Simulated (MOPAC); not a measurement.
# C5H10O (cyclopentanol) at PM6, part 2 of 2

MOPAC 23.2.5. Earlier steps stand in the parts before.

### Step 3. The doublet cation: a geometry optimisation at PM6

input.mop

```
PM6 DISP GNORM=0.05 UHF CHARGE=1 CYCLES=300 AUX(PRECISION=6) THREADS=1
optimise of C5H10O

O      0.499977 1     2.052471 1     0.693584 1
C      0.337461 1     0.650860 1     0.947971 1
C      1.274936 1    -0.177811 1     0.046279 1
C      0.392314 1    -0.982966 1    -0.921498 1
C     -1.062497 1    -0.519307 1    -0.711566 1
C     -1.105095 1     0.203774 1     0.642436 1
H      0.286430 1     2.267870 1    -0.234221 1
H      0.595967 1     0.586007 1     2.024889 1
H      1.969291 1     0.489500 1    -0.494376 1
H      1.911460 1    -0.844196 1     0.651342 1
H      0.708175 1    -0.836887 1    -1.967494 1
H      0.486038 1    -2.064455 1    -0.720150 1
H     -1.374379 1     0.159238 1    -1.524556 1
H     -1.762325 1    -1.370494 1    -0.735815 1
H     -1.474297 1    -0.467872 1     1.436224 1
H     -1.789824 1     1.068634 1     0.630680 1
```

Command:

```
mopac input.mop
```

input.out, cut to the lines that bear on the results:

```text
MOPAC v23.2.5
PM6 CALCULATION RESULTS
[...]
 *  GNORM      - EXIT WHEN GRADIENT NORM DROPS BELOW 0.050
[...]
           Empirical Formula: C5 H10 O  =    16 atoms
      MOLECULAR POINT GROUP   :   C1
[...]
 CYCLE:     1 TIME:   0.023 TIME LEFT:  2.00D  GRAD.:    67.534 HEAT:  160.3664
[...]
 CYCLE:   282 TIME:   0.008 TIME LEFT:  2.00D  GRAD.:     0.031 HEAT:  152.6437
[...]
     SCF FIELD WAS ACHIEVED
[...]
                              SUM =        152.64368 KCAL/MOL = FINAL HEAT OF FORMATION
          TOTAL ENERGY            =      -1031.21419 EV
          ELECTRONIC ENERGY       =      -4336.83445 EV
          CORE-CORE REPULSION     =       3305.62026 EV
          COSMO AREA              =        134.00 SQUARE ANGSTROMS
          COSMO VOLUME            =        127.57 CUBIC ANGSTROMS
          GRADIENT NORM           =          0.03050          =       0.00763 PER ATOM
          IONIZATION POTENTIAL    =         13.795244 EV
          ALPHA SOMO LUMO (EV)    =        -13.795 -6.535
          BETA  SOMO LUMO (EV)    =        -16.137 -6.515
          NO. OF ALPHA ELECTRONS  =         18
          NO. OF BETA  ELECTRONS  =         17
          MOLECULAR WEIGHT        =         86.1334         POINT GROUP:  C1
[...]
              NET ATOMIC CHARGES AND DIPOLE CONTRIBUTIONS
  ATOM NO.   TYPE          CHARGE      No. of ELECS.   s-Pop       p-Pop
    1          O          -0.222217        6.2222     1.79733     4.42488
    2          C           0.447588        3.5524     1.19250     2.35991
    3          C          -0.469309        4.4693     1.11025     3.35905
    4          C          -0.193197        4.1932     1.09100     3.10219
    5          C          -0.296670        4.2967     1.08070     3.21597
    6          C          -0.324641        4.3246     1.16250     3.16214
    7          H           0.368841        0.6312     0.63116
    8          H           0.216697        0.7833     0.78330
    9          H           0.209681        0.7903     0.79032
   10          H           0.241196        0.7588     0.75880
   11          H           0.176353        0.8236     0.82365
   12          H           0.161534        0.8385     0.83847
[...]
 DIPOLE           X         Y         Z       TOTAL
 POINT-CHG.     3.103     1.235     0.739     3.420
 HYBRID         0.008     0.534    -0.245     0.587
 SUM            3.111     1.769     0.494     3.612
[...]
 * JOB ENDED NORMALLY *
[...]
```

Wall time 2.2 s (1 thread of Arm Neoverse N1, shared host).

Step by step:

| step | energy from the first frame kept (eV) | largest force (eV/Å) |
| --- | --- | --- |
| 0 | 0.0000 | 1.7263 |
| 12 | -0.1278 | 0.0580 |
| 24 | -0.3023 | 0.1123 |
| 36 | -0.3112 | 0.0244 |
| 48 | -0.3122 | 0.0088 |
| 60 | -0.3125 | 0.0072 |
| 72 | -0.3126 | 0.0047 |
| 84 | -0.3127 | 0.0118 |
| 96 | -0.3127 | 0.0330 |
| 108 | -0.3133 | 0.0083 |
| 120 | -0.3134 | 0.0047 |
| 132 | -0.3132 | 0.0592 |
| 144 | -0.3135 | 0.0033 |
| 156 | -0.3136 | 0.0026 |
| 168 | -0.3135 | 0.0154 |
| 180 | -0.3138 | 0.0139 |
| 192 | -0.3141 | 0.0045 |
| 204 | -0.3147 | 0.1132 |
| 216 | -0.3170 | 0.0079 |
| 228 | -0.3251 | 0.0536 |
| 240 | -0.3338 | 0.0506 |
| 252 | -0.3347 | 0.1091 |
| 264 | -0.3349 | 0.0025 |
| 276 | -0.3349 | 0.0026 |
| 281 | -0.3349 | 0.0007 |

After the run. Bond lengths: O1–C2 1.288 Å, C2–C3 1.465 Å, C3–C4 1.549 Å, C4–C5 1.532 Å, C5–C6 1.469 Å, O1–H7 1.034 Å, C2–H8 1.112 Å, C3–H9 1.116 Å, C3–H10 1.127 Å, C4–H11 1.113 Å, C4–H12 1.110 Å, C5–H13 1.112 Å, C5–H14 1.126 Å, C6–H15 1.073 Å, C6–H16 1.074 Å. Some angles: O1–C2–C3 125.0°, C2–C3–C4 109.8°, C3–C4–C5 111.2°, C4–C5–C6 112.8°, O1–C2–H8 111.2°, C3–C2–H8 123.7°, C2–O1–H7 116.7°, C2–C3–H9 114.3°, C2–C3–H10 110.8°, C4–C3–H9 109.4°. A long bond or contact: C2–C6 2.636 Å.

### Step 4. Results

The summary covers parts 1 to 2.

Level: PM6.

| quantity | value |
| --- | --- |
| run 1, PM6: total energy at the end | -38.24598 Eh |
| run 1, PM6: dipole moment | 2.16 D |
| run 1, PM6: HOMO energy | -10.37 eV |
| run 1, PM6: LUMO energy | 2.94 eV |
| run 1, PM6: HOMO–LUMO gap | 13.31 eV |
| run 1, PM6: heat of formation | -66.7 kcal/mol |
| doublet cation: total energy at the end | -37.89642 Eh |
| doublet cation: HOMO energy (over α and β) | -13.79 eV |
| doublet cation: LUMO energy (over α and β) | -6.54 eV |
| doublet cation: heat of formation | 152.6 kcal/mol |
| doublet cation: ⟨S²⟩ | 0.755 |
| adiabatic ionisation energy (to the doublet cation, no zero-point term) | 9.512 eV |

The adiabatic ionisation energy (to the doublet cation, no zero-point term) is 9.51 eV (918 kJ/mol). The second species lost a bond as it relaxed, so this leads to another structure. The optimisation (run 1, PM6) took 80 steps and changed the energy by -0.181 eV. The measured heat of formation at 298 K is -58.0 kcal/mol (CRC Handbook of Chemistry and Physics); the method is off by -8.7 kcal/mol. The optimisation (doublet cation) took 281 steps and changed the energy by -0.335 eV. Bonds broke or formed on the way.
